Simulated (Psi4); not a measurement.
# C2H3FO (acetyl fluoride) at TPSSh/aug-cc-pVDZ

Aim: the vertical singlet–triplet gap of C2H3FO (acetyl fluoride) at TPSSh/aug-cc-pVDZ, from 2 runs. The job is set up through a Python script.

The calculation is run with Psi4 1.11.

**Experimental background.**

NIST CCCBDB quotes, for the gas: dipole moment 2.96 D.

How close the calculation comes is told below.

## Step 1: The system as given

The species is C2H3FO (7 atoms), meant as a singlet with charge 0. SMILES: `CC(=O)F`. The coordinates come from a PBE0-D4/def2-TZVP relaxation.

Bond lengths: C1–C2 1.488 Å, C2–O3 1.179 Å, C2–F4 1.351 Å, C1–H5 1.087 Å, C1–H6 1.092 Å, C1–H7 1.092 Å. Angles: C1–C2–O3 129.2°, C1–C2–F4 110.5°, O3–C2–F4 120.2°, C2–C1–H5 109.9°, C2–C1–H6 109.4°, C2–C1–H7 109.4°, H5–C1–H6 110.4°, H5–C1–H7 110.4°, H6–C1–H7 107.3°.

## Step 2: Energy and forces at TPSSh/aug-cc-pVDZ

Contents of run.py:

```python
import psi4

psi4.set_memory('1600 MB')
psi4.set_num_threads(1)
psi4.core.set_output_file('psi4.out', False)

mol = psi4.geometry("""
0 1
C      0.485310     0.015050     0.443640
C     -0.694890    -0.034350    -0.460580
O     -1.835410    -0.165690    -0.191770
F     -0.310690     0.097630    -1.749400
H      0.165320    -0.091900     1.476660
H      1.180650    -0.783140     0.176830
H      1.009710     0.962410     0.304610
symmetry c1
no_reorient
no_com
""")

options = {'basis': 'aug-cc-pVDZ', 'puream': True, 'e_convergence': 1e-09, 'd_convergence': 1e-08, 'scf_type': 'pk', 'dft_radial_points': 99, 'dft_spherical_points': 590}
psi4.set_options(options)

result, w = psi4.gradient("tpssh", molecule=mol, return_wfn=True)
print('gradient / Eh bohr^-1')
print(result.np.round(6))
print(f'energy = {w.energy():.10f} Eh')
```

Launch:

```
$ python run.py
```

psi4.out:

```text
[...]
  Running in c1 symmetry.
[...]
  Nuclear repulsion =  119.233300920272839
[...]
  Multiplicity = 1
[...]
  Nalpha       = 16
  Nbeta        = 16
[...]
    Number of basis functions: 119
[...]
   @RKS iter   1:  -252.83482373543580   -2.35201e-01   6.84179e-03 DIIS/ADIIS
[...]
   @RKS iter  11:  -253.13482230508686   -1.22782e-11   8.11561e-09 DIIS
[...]
    Orbital Energies [Eh]
    ---------------------
    Doubly Occupied:
       1A    -24.651220     2A    -19.094176     3A    -10.291681
       4A    -10.160559     5A     -1.229895     6A     -1.062341
       7A     -0.764328     8A     -0.597390     9A     -0.504568
      10A     -0.494235    11A     -0.480481    12A     -0.422205
      13A     -0.415354    14A     -0.379764    15A     -0.362181
      16A     -0.296304
[...]
  @RKS Final Energy:  -253.13482230508686
   => Energetics <=
    Nuclear Repulsion Energy =            119.2333009202728391
    One-Electron Energy =                -583.1118607980072284
    Two-Electron Energy =                 238.7970972027905532
    DFT Exchange-Correlation Energy =     -28.0533596301430137
    Empirical Dispersion Energy =           0.0000000000000000
    VV10 Nonlocal Energy =                  0.0000000000000000
    Total Energy =                       -253.1348223050868569
[...]
 Multipole Moments:
 ------------------------------------------------------------------------------------
     Multipole            Electronic (a.u.)      Nuclear  (a.u.)        Total (a.u.)
 ------------------------------------------------------------------------------------
 L = 1.  Multiply by 2.5417464519 to convert [e a0] to [Debye]
 Dipole X            :         31.9776794          -30.9561517            1.0215277
 Dipole Y            :          0.9595262           -0.8981490            0.0613772
 Dipole Z            :         29.6718662          -29.1439232            0.5279429
 Magnitude           :                                                    1.1515250
[...]
  -Total Gradient:
     Atom            X                  Y                   Z
    ------   -----------------  -----------------  -----------------
       1       -0.002440383293    -0.000135568227    -0.001453185890
       2       -0.016098679192    -0.000893383466    -0.009428918445
       3        0.027541896001     0.003142793127    -0.006060173415
       4       -0.005513167180    -0.001984333591     0.019757306790
       5        0.001550759980     0.000470824193    -0.004348111108
       6       -0.002885578736     0.003404246139     0.001031064782
       7       -0.002154708937    -0.004003636962     0.000489526627
[...]
```

The script printed:

```text
gradient / Eh bohr^-1
[[-0.00244  -0.000136 -0.001453]
 [-0.016099 -0.000893 -0.009429]
 [ 0.027542  0.003143 -0.00606 ]
 [-0.005513 -0.001984  0.019757]
 [ 0.001551  0.000471 -0.004348]
 [-0.002886  0.003404  0.001031]
 [-0.002155 -0.004004  0.00049 ]]
energy = -253.1348223051 Eh
```

Wall time 47 s (1 thread of Intel Xeon 6975P-C (Granite Rapids), shared host); peak memory 0.75 GiB.

## Step 3: The triplet: the energy at UTPSSh/aug-cc-pVDZ

Contents of c2h3fo.py:

```python
import psi4

psi4.set_memory(1600000000)
psi4.set_num_threads(1)
psi4.set_output_file('output.dat', False)

mol = psi4.geometry("""
0 3
C      0.485310     0.015050     0.443640
C     -0.694890    -0.034350    -0.460580
O     -1.835410    -0.165690    -0.191770
F     -0.310690     0.097630    -1.749400
H      0.165320    -0.091900     1.476660
H      1.180650    -0.783140     0.176830
H      1.009710     0.962410     0.304610
units angstrom
symmetry c1
no_reorient
no_com
""")

options = {'basis': 'aug-cc-pVDZ', 'reference': 'uks', 'puream': True, 'e_convergence': 1e-09, 'd_convergence': 1e-08, 'scf_type': 'pk', 'dft_radial_points': 99, 'dft_spherical_points': 590, 'maxiter': 100}
psi4.set_options(options)

energy_value, wavefunction = psi4.energy('TPSSH', return_wfn=True)
print('E =', round(energy_value, 9))
```

Launch:

```
$ python c2h3fo.py
```

output.dat:

```text
[...]
  Running in c1 symmetry.
[...]
  Nuclear repulsion =  119.233300920272839
[...]
  Multiplicity = 3
[...]
  Nalpha       = 17
  Nbeta        = 15
[...]
    Number of basis functions: 119
[...]
   @UKS iter   1:  -252.61338004380619   -1.37578e-02   6.52063e-03 ADIIS/DIIS
[...]
   @UKS iter  14:  -252.93612727075728   -5.17275e-12   5.86422e-09 DIIS
[...]
   @S^2 Observed:                2.006365858E+00
[...]
    Orbital Energies [Eh]
    ---------------------
    Alpha Occupied:
       1A    -24.650261     2A    -19.176329     3A    -10.218520
       4A    -10.161004     5A     -1.229114     6A     -1.127783
       7A     -0.755845     8A     -0.603560     9A     -0.537861
      10A     -0.508922    11A     -0.507181    12A     -0.428327
      13A     -0.406675    14A     -0.401683    15A     -0.389882
      16A     -0.372948    17A     -0.100998
    Alpha Virtual:
      18A     -0.013493    19A      0.022478    20A      0.023424
      21A      0.028457    22A      0.066596    23A      0.067479
      24A      0.075932    25A      0.089409    26A      0.094665
[...]
  @UKS Final Energy:  -252.93612727075728
   => Energetics <=
    Nuclear Repulsion Energy =            119.2333009202728391
    One-Electron Energy =                -582.7916582143780033
    Two-Electron Energy =                 238.7074133597910475
    DFT Exchange-Correlation Energy =     -28.0851833364431513
    Empirical Dispersion Energy =           0.0000000000000000
    VV10 Nonlocal Energy =                  0.0000000000000000
    Total Energy =                       -252.9361272707572823
[...]
 Multipole Moments:
 ------------------------------------------------------------------------------------
     Multipole            Electronic (a.u.)      Nuclear  (a.u.)        Total (a.u.)
 ------------------------------------------------------------------------------------
 L = 1.  Multiply by 2.5417464519 to convert [e a0] to [Debye]
 Dipole X            :         31.3548126          -30.9561517            0.3986610
 Dipole Y            :          0.8991213           -0.8981490            0.0009723
 Dipole Z            :         29.6639853          -29.1439232            0.5200621
 Magnitude           :                                                    0.6552832
[...]
```

The script printed:

```text
E = -252.936127271
```

Wall time 73 s (1 thread of Intel Xeon 6975P-C (Granite Rapids), shared host); peak memory 0.75 GiB.

## Step 4: Results

Level: TPSSh/aug-cc-pVDZ.

| quantity | value |
| --- | --- |
| singlet: total energy | -253.13482 Eh |
| singlet: dipole moment | 2.93 D |
| singlet: HOMO energy | -8.06 eV |
| singlet: LUMO energy | -1.04 eV |
| singlet: HOMO–LUMO gap | 7.03 eV |
| singlet: largest force on an atom | 1.459 eV/Å |
| triplet: total energy | -252.93613 Eh |
| triplet: dipole moment | 1.67 D |
| triplet: HOMO energy (highest over α and β) | -2.75 eV |
| triplet: ⟨S²⟩ | 2.006 |
| vertical energy of the triplet above the singlet | 5.407 eV |

What this shows: At this shape the triplet lies 5.41 eV (522 kJ/mol) above the singlet. The largest force (singlet) is 1.46 eV/Å: the shape isn't a stationary point for this species at this level. At TPSSh/aug-cc-pVDZ: Experiment gives 2.96 D for the dipole moment (NIST CCCBDB), so the computed value is 0.03 D (1.1 %) too low.
